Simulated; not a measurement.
Energy of β-tin-structure Si less that of diamond-structure Si, by level of theory

No measured value is used here.

| level (code) | value (meV/atom) |
|---|---|
| LDA | 210 |
| PBE | 291 |
| PBEsol | 188 |
| PBE-D3(BJ) | 189 |
| PBE-D4 | 193 |
| rVV10 | 433 |
| r²SCAN | 428 |

Published values of wave-function and many-body methods: 424 ± 20 meV/atom (published DMC value, static; Hennig et al. (2010), arXiv:1006.3253).

Each level is taken at its own relaxed cell. The program's density-functional and Hartree–Fock values are scalar-relativistic unless marked +SOC, with PAW data made under PBE.

The β-tin structure (space group I4₁/amd) is silicon's high-pressure phase Si-II. Its cell was built from the prototype.

The program is a code for electronic structure.
